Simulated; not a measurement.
**Al₂H₂ (triplet): one geometry, many settings at distance Al1–H3 = 1.589 Å**

Aim: run Al₂H₂ (triplet) at one geometry under a spread of methods and options, and see what each costs and gives.

Method: the settings change from run to run; program: unnamed code, Gaussian basis.

17 further runs of the same task are left out: 15 that didn't finish, 2 set aside as unsound or not needed.

**1. The system**

The geometry derives from a PBE0/def2-TZVP stationary point (not a proven minimum). One bond is set to the value named and the two fragments are kept rigid.

4 atoms, charge 0, spin multiplicity 3.

Atoms are counted from 1 here; the program's logs count them from 0.

Bond lengths: Al1–Al2 2.545 Å, Al1–H3 1.589 Å, Al1–H4 1.589 Å. Angles: Al2–Al1–H3 116.8°, Al2–Al1–H4 116.8°, H3–Al1–H4 126.5°.

**2. CASCI(2,7)/6-31G**

in.yaml

```yaml
crystal:
  periodic: [false, false, false]
  atoms:
    - {symbol: Al, position_ang: [0.000000, 0.000000, -1.200958]}
    - {symbol: Al, position_ang: [0.000000, 0.000000, 1.344142]}
    - {symbol: H, position_ang: [0.000000, 1.418400, -1.916458]}
    - {symbol: H, position_ang: [0.000000, -1.418400, -1.916458]}
basis:
  gaussian: {orbitals: 6-31G}
magnetization: {spin_polarized: false, initial_magnetization: 2}
correlation: {active_space: {window: {electrons: 2, orbitals: 7}, fixed_orbitals: true}}
scf: {lower_state_search: light}
output: {forces: true}
```

Launch:

```sh
$ dft run in.yaml --threads 1 --pin off --events-out ev --progress --plain --max-ram 2393MiB
```

Standard output:

```text
Functional definition: HF
  name "HF"
  cite "Fock, Z. Phys. 61, 126 (1930) doi:10.1007/BF01340294"
  parent pbe
  exchange = exact_x
  correlation = 0
340 factors; integrals over basis functions are off by at most 1.5e-4 eV
mean field evaluation 1: about -13193.1253 eV, gradient 6.9e0 eV
mean field evaluation 2: about -13193.1332 eV, gradient 6.9e0 eV
mean field evaluation 4: about -13193.9705 eV, gradient 1.2e0 eV
mean field evaluation 8: about -13194.1037 eV, gradient 1.5e-1 eV
mean field evaluation 16: about -13193.6244 eV, gradient 3.8e-1 eV
mean field evaluation 32: about -13194.1019 eV, gradient 1.7e-1 eV
mean field -13194.10432939 eV, -484.8743908199 hartree, gradient 1.1e-6 eV, S^2 2.000000; 6 other end points of the search recorded, 0 dependent functions left out
reference -13194.10432939 eV, -484.8743908199 hartree; 15, 13 occupied and 15, 17 virtual orbitals, 340 factors
state -13194.12112501 eV, -484.8750080475 hartree
the calculation of the forces begins
Total energy: -13194.12112501 eV, -484.8750080475 hartree
Atom 0 at     0.000000     0.000000    -1.200958 Å, force     0.000000    -0.000000     0.206533 eV/Å
Atom 1 at     0.000000     0.000000     1.344142 Å, force    -0.000000     0.000000     0.121491 eV/Å
Atom 2 at     0.000000     1.418400    -1.916458 Å, force    -0.000000     0.112883    -0.164012 eV/Å
Atom 3 at     0.000000    -1.418400    -1.916458 Å, force     0.000000    -0.112883    -0.164012 eV/Å
Dipole moment:    -0.000000    -0.000000     0.141855 e Å
```

Wall time 0.51 s (1 thread of Intel Xeon 6975P-C, shared host).

From the report: 12 determinants; active occupations 1.00, 1.00, 0.00, 0.00, 0.00, 0.00, 0.00.

**3. CISD/6-31++G****

in.yaml

```yaml
crystal:
  periodic: [false, false, false]
  atoms:
    - {symbol: Al, position_ang: [0.000000, 0.000000, -1.200958]}
    - {symbol: Al, position_ang: [0.000000, 0.000000, 1.344142]}
    - {symbol: H, position_ang: [0.000000, 1.418400, -1.916458]}
    - {symbol: H, position_ang: [0.000000, -1.418400, -1.916458]}
basis:
  gaussian: {orbitals: "6-31++G**", point_charges: [{charge: 0.50, position_ang: [4.712, 0.619, 0.236]}]}
magnetization: {spin_polarized: false, initial_magnetization: 2}
hamiltonian: {pseudopotentials: {relativity: none}}
correlation: {active_space: {ras: {orbitals: [3, 2, 43], electrons: 8, max_holes: 2, max_particles: 2}, fixed_orbitals: true}}
```

Launched as before.

Standard output:

```text
Functional definition: HF
  name "HF"
  cite "Fock, Z. Phys. 61, 126 (1930) doi:10.1007/BF01340294"
  parent pbe
  exchange = exact_x
  correlation = 0
476 factors; integrals over basis functions are off by at most 1.1e-3 eV
mean field evaluation 1: about -13193.6364 eV, gradient 8.4e0 eV
mean field evaluation 2: about -13193.6590 eV, gradient 8.5e0 eV
mean field evaluation 4: about -13194.8124 eV, gradient 1.3e0 eV
mean field evaluation 8: about -13194.9247 eV, gradient 3.0e-1 eV
mean field evaluation 16: about -13193.6715 eV, gradient 4.1e0 eV
mean field evaluation 32: about -13194.4601 eV, gradient 7.0e-1 eV
mean field -13194.93524410 eV, -484.9049263724 hartree, gradient 6.1e-6 eV, S^2 2.000000; 4 other end points of the search recorded, 0 dependent functions left out
reference -13194.93524410 eV, -484.9049263724 hartree; 15, 13 occupied and 43, 45 virtual orbitals, 476 factors
state -13198.17206022 eV, -485.0238771709 hartree
Total energy: -13198.17206022 eV, -485.0238771709 hartree
```

Run time: 1.8 s. Hardware: 1 thread of Intel Xeon 6975P-C, shared host.

From the report: 154,008 determinants.

**4. MP2 on ROHF/cc-pVDZ**

in.yaml

```yaml
crystal:
  periodic: [false, false, false]
  atoms:
    - {symbol: Al, position_ang: [0.000000, 0.000000, -1.200958]}
    - {symbol: Al, position_ang: [0.000000, 0.000000, 1.344142]}
    - {symbol: H, position_ang: [0.000000, 1.418400, -1.916458]}
    - {symbol: H, position_ang: [0.000000, -1.418400, -1.916458]}
basis:
  gaussian: {orbitals: cc-pVDZ}
magnetization: {spin_polarized: false, initial_magnetization: 2}
correlation: {method: mp2, electrons: outside_noble_gas}
```

Same command.

Standard output, shortened:

```text
Functional definition: HF
  name "HF"
  cite "Fock, Z. Phys. 61, 126 (1930) doi:10.1007/BF01340294"
  parent pbe
[...]
448 factors; integrals over basis functions are off by at most 9.2e-4 eV
[...]
mean field -13195.65081598 eV, -484.9312231538 hartree, gradient 3.6e-6 eV, S^2 2.000000; 8 other end points of the search recorded, 0 dependent functions left out
[...]
10 core orbitals not correlated: weight in the atoms' cores, before any rotation towards them, 1.000 or more for the frozen orbitals, at most 0.000 for the correlated occupied ones
reference -13195.65081598 eV, -484.9312231538 hartree; 5, 3 occupied and 31, 33 virtual orbitals, 448 factors
second order -2.73407663 eV of doubles, -0.04901198 eV of singles
Total energy: -13198.43390458 eV, -485.0334997735 hartree
```

Wall time 0.88 s (1 thread of Intel Xeon 6975P-C, shared host).

**5. CCSD on UHF/6-31G**

in.yaml: that of step 4 with these lines changed.

```diff
@@ -8,4 +8,4 @@
 basis:
-  gaussian: {orbitals: cc-pVDZ}
-magnetization: {spin_polarized: false, initial_magnetization: 2}
-correlation: {method: mp2, electrons: outside_noble_gas}
+  gaussian: {orbitals: 6-31G}
+magnetization: {spin_polarized: true, initial_magnetization: 2}
+correlation: {method: ccsd, electrons: outside_noble_gas, diis_vectors: 12}
```

Same command.

Standard output, shortened:

```text
Functional definition: HF
  name "HF"
  cite "Fock, Z. Phys. 61, 126 (1930) doi:10.1007/BF01340294"
  parent pbe
[...]
340 factors; integrals over basis functions are off by at most 1.5e-4 eV
[...]
mean field -13194.14590301 eV, -484.8759186223 hartree, gradient 1.4e-6 eV, S^2 2.009028; 9 other end points of the search recorded, 0 dependent functions left out
determinant -13194.14590301 eV, -484.8759186223 hartree, with singles and doubles -13196.28658459 eV, -484.9545872193 hartree
determinant -13193.64423630 eV, -484.8574827109 hartree, with singles and doubles -13195.57950486 eV, -484.9286025187 hartree
determinant -13192.31481955 eV, -484.8086275463 hartree, with singles and doubles -13194.44759302 eV, -484.8870055256 hartree
determinant -13191.39110855 eV, -484.7746817931 hartree, with singles and doubles -13193.87749084 eV, -484.8660546569 hartree
determinant -13190.87597278 eV, -484.7557509029 hartree, with singles and doubles -13193.12609654 eV, -484.8384414258 hartree
10 core orbitals not correlated: weight in the atoms' cores, before any rotation towards them, 1.000 or more for the frozen orbitals, at most 0.000 for the correlated occupied ones
reference -13194.14590301 eV, -484.8759186223 hartree; 5, 3 occupied and 15, 17 virtual orbitals, 340 factors
second order -1.43732352 eV of doubles, -0.00000000 eV of singles
cycle   1  -2.14042565 eV  change    2.6e-4 eV  update   8.9e-4
[...]
cycle   7  -2.14004328 eV  change   -8.2e-6 eV  update   4.0e-6
Total energy: -13196.28594630 eV, -484.9545637625 hartree
```

Wall time 0.78 s (1 thread of Intel Xeon 6975P-C, shared host).

From the report: ⟨S²⟩ of the determinant 2.009 (pure triplet: 2.00); correlation -2.1400 eV; T1 0.036; largest double amplitude 0.09.

**6. BCCD on UHF/6-31G**

in.yaml: that of step 5 with these lines changed.

```diff
@@ -10,2 +10,2 @@
 magnetization: {spin_polarized: true, initial_magnetization: 2}
-correlation: {method: ccsd, electrons: outside_noble_gas, diis_vectors: 12}
+correlation: {method: bccd, electrons: valence, diis_vectors: 4}
```

The command is unchanged.

Standard output, shortened:

```text
Functional definition: HF
  name "HF"
  cite "Fock, Z. Phys. 61, 126 (1930) doi:10.1007/BF01340294"
  parent pbe
[...]
340 factors; integrals over basis functions are off by at most 1.5e-4 eV
[...]
mean field -13194.14590301 eV, -484.8759186223 hartree, gradient 1.4e-6 eV, S^2 2.009028; 9 other end points of the search recorded, 0 dependent functions left out
determinant -13194.14590301 eV, -484.8759186223 hartree, with singles and doubles -13196.28658459 eV, -484.9545872193 hartree
determinant -13193.64423630 eV, -484.8574827109 hartree, with singles and doubles -13195.57950486 eV, -484.9286025187 hartree
determinant -13192.31481955 eV, -484.8086275463 hartree, with singles and doubles -13194.44759302 eV, -484.8870055256 hartree
determinant -13191.39110855 eV, -484.7746817931 hartree, with singles and doubles -13193.87749084 eV, -484.8660546569 hartree
determinant -13190.87597278 eV, -484.7557509029 hartree, with singles and doubles -13193.12609654 eV, -484.8384414258 hartree
10 core orbitals not correlated: weight in the atoms' cores, before any rotation towards them, 1.000 or more for the frozen orbitals, at most 0.000 for the correlated occupied ones
reference -13194.14590301 eV, -484.8759186223 hartree; 5, 3 occupied and 15, 17 virtual orbitals, 340 factors
second order -1.43732352 eV of doubles, -0.00000000 eV of singles
cycle   1  -2.14609656 eV  change   -5.4e-3 eV  update   9.5e-3
[...]
cycle   9  -2.14281906 eV  change   -2.0e-6 eV  update   5.3e-6
Total energy: -13196.28872207 eV, -484.9546657703 hartree
```

It took 0.84 s on 1 thread of Intel Xeon 6975P-C, shared host.

From the report: ⟨S²⟩ of the determinant 2.009 (pure triplet: 2.00); correlation -2.1428 eV; largest double amplitude 0.09.

**7. CASSCF(8,7)/6-31G**

in.yaml: that of step 6 with these lines changed.

```diff
@@ -8,4 +8,5 @@
 basis:
-  gaussian: {orbitals: 6-31G}
-magnetization: {spin_polarized: true, initial_magnetization: 2}
-correlation: {method: bccd, electrons: valence, diis_vectors: 4}
+  gaussian: {orbitals: 6-31G, fitting: {mean_field: def2-universal-jkfit}}
+magnetization: {spin_polarized: false, initial_magnetization: 2}
+hamiltonian: {pseudopotentials: {relativity: scalar}}
+correlation: {active_space: {window: {electrons: 8, orbitals: 7}, states: [{multiplicity: 3, weights: [0.5, 1, 0.5, 1]}]}}
```

Launched as before.

Standard output:

```text
Functional definition: HF
  name "HF"
  cite "Fock, Z. Phys. 61, 126 (1930) doi:10.1007/BF01340294"
  parent pbe
  exchange = exact_x
  correlation = 0
292 factors; integrals over basis functions are off by at most 9.7e-2 eV
mean field evaluation 1: about -13214.7111 eV, gradient 6.9e0 eV
mean field evaluation 2: about -13215.4141 eV, gradient 2.8e0 eV
mean field evaluation 4: about -13215.6087 eV, gradient 8.0e-1 eV
mean field evaluation 8: about -13215.6772 eV, gradient 1.6e-6 eV
mean field evaluation 16: about -13215.6368 eV, gradient 1.2e0 eV
mean field -13215.67719305 eV, -485.6671789369 hartree, gradient 1.6e-6 eV, S^2 2.000000; 6 other end points of the search recorded, 0 dependent functions left out
reference -13215.67719305 eV, -485.6671789369 hartree; 15, 13 occupied and 15, 17 virtual orbitals, 292 factors
state -13216.02418166 eV, -485.6799305331 hartree
state -13215.40057777 eV, -485.6570135127 hartree
state -13214.25545391 eV, -485.6149309872 hartree
state -13213.60069658 eV, -485.5908690989 hartree
Total energy: -13214.71369738 eV, -485.6317711239 hartree
Relativity: scalar
```

Wall time 0.75 s (1 thread of Intel Xeon 6975P-C, shared host).

From the report: 1,225 determinants; active occupations (of the averaged states) 2.00, 2.00, 1.89, 0.91, 0.51, 0.40, 0.29.

**8. CCSDTQ on ROHF/STO-3G**

in.yaml

```yaml
crystal:
  periodic: [false, false, false]
  atoms:
    - {symbol: Al, position_ang: [0.000000, 0.000000, -1.200958]}
    - {symbol: Al, position_ang: [0.000000, 0.000000, 1.344142]}
    - {symbol: H, position_ang: [0.000000, 1.418400, -1.916458]}
    - {symbol: H, position_ang: [0.000000, -1.418400, -1.916458]}
basis:
  gaussian: {orbitals: STO-3G, point_charges: [{charge: 1.00, position_ang: [4.130, -0.970, 0.778]}]}
magnetization: {spin_polarized: false, initial_magnetization: 2}
correlation: {method: ccsdtq, electrons: outside_noble_gas}
```

Same command.

Standard output, shortened:

```text
Functional definition: HF
  name "HF"
  cite "Fock, Z. Phys. 61, 126 (1930) doi:10.1007/BF01340294"
  parent pbe
[...]
330 factors; integrals over basis functions are off by at most 2.7e-8 eV
[...]
mean field -13033.86530394 eV, -478.9857152485 hartree, gradient 1.4e-6 eV, S^2 2.000000; 7 other end points of the search recorded, 0 dependent functions left out
determinant -13033.86530394 eV, -478.9857152485 hartree, with singles and doubles -13035.89409514 eV, -479.0602719499 hartree
determinant -13033.42385673 eV, -478.9694923628 hartree, with singles and doubles -13035.18521310 eV, -479.0342210156 hartree
10 core orbitals not correlated: weight in the atoms' cores, before any rotation towards them, 0.999 or more for the frozen orbitals, at most 0.000 for the correlated occupied ones
reference -13033.86530394 eV, -478.9857152485 hartree; 5, 3 occupied and 5, 7 virtual orbitals, 330 factors
second order -1.24066417 eV of doubles, -0.03815609 eV of singles
cycle   1  -1.67574723 eV  change   -4.0e-1 eV  update   7.9e-2
[...]
cycle  20  -2.10234906 eV  change    4.2e-7 eV  update   5.7e-7
Total energy: -13035.96765300 eV, -479.0629751515 hartree
```

Run time: 3.2 s. Hardware: 1 thread of Intel Xeon 6975P-C, shared host.

From the report: correlation -2.1023 eV; T1 0.056; largest double amplitude 0.12.

**9. CISD/6-31G**

in.yaml: that of step 8 with these lines changed.

```diff
@@ -8,4 +8,5 @@
 basis:
-  gaussian: {orbitals: STO-3G, point_charges: [{charge: 1.00, position_ang: [4.130, -0.970, 0.778]}]}
+  gaussian: {orbitals: 6-31G}
 magnetization: {spin_polarized: false, initial_magnetization: 2}
-correlation: {method: ccsdtq, electrons: outside_noble_gas}
+correlation: {active_space: {ras: {orbitals: [3, 2, 15], electrons: 8, max_holes: 2, max_particles: 2}, fixed_orbitals: true}}
+accuracy: high
```

The command is unchanged.

Standard output:

```text
Functional definition: HF
  name "HF"
  cite "Fock, Z. Phys. 61, 126 (1930) doi:10.1007/BF01340294"
  parent pbe
  exchange = exact_x
  correlation = 0
661 factors; integrals over basis functions are off by at most 3.4e-9 eV
mean field evaluation 1: about -13193.1245 eV, gradient 6.9e0 eV
mean field evaluation 2: about -13193.1330 eV, gradient 6.9e0 eV
mean field evaluation 4: about -13193.9704 eV, gradient 1.2e0 eV
mean field evaluation 8: about -13194.1038 eV, gradient 1.5e-1 eV
mean field evaluation 16: about -13194.1044 eV, gradient 1.6e-8 eV
mean field evaluation 32: about -13193.6585 eV, gradient 2.9e-1 eV
mean field -13194.10444298 eV, -484.8743949944 hartree, gradient 1.6e-8 eV, S^2 2.000000; 6 other end points of the search recorded, 0 dependent functions left out
reference -13194.10444298 eV, -484.8743949944 hartree; 15, 13 occupied and 15, 17 virtual orbitals, 661 factors
state -13196.16909876 eV, -484.9502696949 hartree
Total energy: -13196.16909876 eV, -484.9502696949 hartree
```

Run time: 0.72 s. Hardware: 1 thread of Intel Xeon 6975P-C, shared host.

From the report: 5,142 determinants.

**10. NEVPT4(SD)(2,3)/6-31G**

in.yaml: that of step 9 with these lines changed.

```diff
@@ -10,3 +10,3 @@
 magnetization: {spin_polarized: false, initial_magnetization: 2}
-correlation: {active_space: {ras: {orbitals: [3, 2, 15], electrons: 8, max_holes: 2, max_particles: 2}, fixed_orbitals: true}}
+correlation: {method: fic_nevpt4_sd, electrons: all, active_space: {window: {electrons: 2, orbitals: 3}}}
 accuracy: high
```

Launched as before.

Standard output, shortened:

```text
Functional definition: HF
  name "HF"
  cite "Fock, Z. Phys. 61, 126 (1930) doi:10.1007/BF01340294"
  parent pbe
[...]
661 factors; integrals over basis functions are off by at most 3.4e-9 eV
[...]
mean field -13194.10444298 eV, -484.8743949944 hartree, gradient 1.6e-8 eV, S^2 2.000000; 6 other end points of the search recorded, 0 dependent functions left out
reference -13194.10444298 eV, -484.8743949944 hartree; 15, 13 occupied and 15, 17 virtual orbitals, 661 factors
state -13194.10444298 eV, -484.8743949944 hartree
state -13194.10444298 eV, -484.8743949944 hartree; corrected -13196.35688438 eV, -484.9571706890 hartree
WARN: 1 active orbitals are nearly empty or full. The corrections depend on them more than the energy does, and are more stable in an active space without them
Total energy: -13196.35688438 eV, -484.9571706890 hartree
```

Wall time 1.2 s (1 thread of Intel Xeon 6975P-C, shared host).

From the report: 2 determinants; active occupations 1.00, 1.00, 0.00. The report marks this result as in doubt.

**11. All runs side by side**

Where basis and cores are those of an earlier FCI/6-31G run (-13196.3624 eV), and the state is the same kind, the miss against it is given. † marks a result that the program doubts.

```csv
level,correlated,functions,energy (eV),from FCI (meV),time
"CASCI(2,7)/6-31G",,30,-13194.1211,2241.2,0.51 s
CISD/6-31++G** (beside a point charge),outside noble gas,58,-13198.1721,,1.8 s
MP2 on ROHF/cc-pVDZ,outside noble gas,46,-13198.4339,,0.88 s
CCSD on UHF/6-31G,outside noble gas,30,-13196.2859,76.4,0.78 s
BCCD on UHF/6-31G,valence,30,-13196.2887,73.6,0.84 s
"CASSCF(8,7)/6-31G (mean of several states, relativity set)",,30,-13214.7137,,0.75 s
CCSDTQ on ROHF/STO-3G (beside a point charge),outside noble gas,20,-13035.9677,,3.2 s
CISD/6-31G,outside noble gas,30,-13196.1691,193.3,0.72 s
"NEVPT4(SD)(2,3)/6-31G †",all,30,-13196.3569,,1.2 s
```

**12. Outcome**

| quantity | value |
| --- | --- |
| runs | 9 |
| quickest | CASCI(2,7)/6-31G, 0.51 s |
| slowest | CCSDTQ on ROHF/STO-3G (beside a point charge), 3.2 s |

**Reading.** Total energies in different bases, with other cores or another treatment of relativity can't be set against each other. CCSDTQ on ROHF/STO-3G (beside a point charge) took 6 times as long as CASCI(2,7)/6-31G; the jobs differ in more than the method. Among the correlated runs with a miss given, it spans +74 to +193 meV. Hartree-Fock, CASSCF and CASCI lack dynamic correlation by design.
